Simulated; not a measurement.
System: C$_{3}$H$_{7}$Cl, charge 0, singlet. C3H7Cl (SMILES CCCCl).
B3LYP-D3(BJ)/def2-TZVP minimum from the program:
```xyz
11

C      0.8999    -0.6398     0.0082
C      2.3773    -0.2490     0.0173
C      0.0078     0.5856    -0.0017
H      0.6640    -1.2462     0.8852
H      0.6762    -1.2516    -0.8683
H      3.0115    -1.1363     0.0244
Cl    -1.7445     0.1396    -0.0126
H      2.6384     0.3393    -0.8652
H      2.6261     0.3447     0.8998
H      0.1587     1.2011     0.8831
H      0.1710     1.1957    -0.8881
```

Total energies in hartree. Radicals and triplets start from unrestricted determinants; spin-orbit coupling is neglected. Correlated methods leave the cores frozen. No relativity. Where a partner has so few electrons that a lower coupled-cluster level is exact, that level stands in.

```tsv
species	HF/cc-pV(T+d)Z	CCSD(T)/cc-pV(T+d)Z	HF/cc-pV(Q+d)Z	CCSD(T)/cc-pV(Q+d)Z	CCSD(T)/cc-pV(D+d)Z	CCSDT(Q)/cc-pV(D+d)Z
1: C3H7Cl (1-chloropropane, SMILES CCCCl)	-577.24785	-578.05122	-577.25907	-578.11057	-577.84631	-577.84837
2: C (triplet)	-37.69157	-37.78076	-37.69331	-37.78654	-37.76038	-37.76071
3: H (doublet)	-0.49981	-0.49981	-0.49995	-0.49995	-0.49928	-0.49928
4: Cl (doublet)	-459.48556	-459.67356	-459.48916	-459.69449	-459.60403	-459.60445
```

Work out the enthalpy of formation at 298 K (by atomisation, with harmonic B3LYP-D3(BJ) thermal terms and the atoms' measured values of the G2/97 table; no spin-orbit terms) in kcal/mol: take Hartree-Fock from cc-pV(Q+d)Z, extrapolate the CCSD(T) correlation energy as X^-3 (X = 3, 4), and add CCSDT(Q) - CCSD(T) in cc-pV(D+d)Z. The further terms named in the bracket sum to +1.52114 hartree. 1 hartree = 627.51 kcal/mol.


Species 1: correlation (64·(-0.85150) - 27·(-0.80337))/37 = -0.88662; step -0.00206; E1 = -577.25907 + (-0.88662) + (-0.00206) = -578.14775
Species 2: correlation (64·(-0.09323) - 27·(-0.08919))/37 = -0.09618; step -0.00033; E2 = -37.69331 + (-0.09618) + (-0.00033) = -37.78982
Species 3: correlation (64·(0.00000) - 27·(0.00000))/37 = 0.00000; step +0.00000; E3 = -0.49995 + (0.00000) + (+0.00000) = -0.49995
Species 4: correlation (64·(-0.20533) - 27·(-0.18800))/37 = -0.21798; step -0.00042; E4 = -459.48916 + (-0.21798) + (-0.00042) = -459.70756
+1·E1 -3·E2 -7·E3 -1·E4 +1.52114 = -0.04994 hartree = -31.3 kcal/mol. Measured: -31.5 kcal/mol, -131.8 kJ/mol (G2/97 table in ASE (Curtiss et al.)); atomic spin-orbit terms, which the calculations lack, would raise the computed values. The composite differs from it by +0.2 kcal/mol; core, relativistic and spin-orbit terms are not in it.
